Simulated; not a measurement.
Nb₃Sn (A15 (Cr3Si type), Pm-3n), PBEsol in a plane-wave PAW code, all energies at zero smearing, with the estimated change up to a 700 eV cutoff added, with one set of potentials and settings (totals compare only within such a set). Cell of 8 atoms (6 Nb, 2 Sn): -38874.317 eV.

| element | reference phase | E (eV/atom) |
|---|---|---|
| Nb | Im-3m, 1 atoms in the cell | -4495.4840 |
| Sn | I4_1/amd, 2 atoms in the cell | -5949.8528 |

Formation energy per atom, worked out: (-38874.317 − 6×(-4495.4840) − 2×(-5949.8528))/8 = -0.213 eV/atom (-21 kJ per mol of atoms), at 0 K, without zero-point energy or fitted corrections.

Measured, for comparison: ΔH_f (eV/atom) -0.16 [room temperature; 298 K; as given in Amanda Wang, Ryan Kingsbury, Matthew McDermott et al., Scientific Reports (2021), doi:10.1038/s41598-021-94550-5] against -0.21. The calculation is for a static lattice.

Symmetry was held in the PBEsol relaxation; of distortions, only those at the zone centre were tested. The run is not spin-polarised. The references are the lowest solids computed at this level, not always the standard phases. Scalar-relativistic: spin–orbit coupling is off unless named, which matters more the heavier the elements.

Potentials: the earlier of the program's two PAW sets. The files were generated under PBE; for other functionals the program regenerates the frozen cores, and for LDA and PBEsol the local potential too.
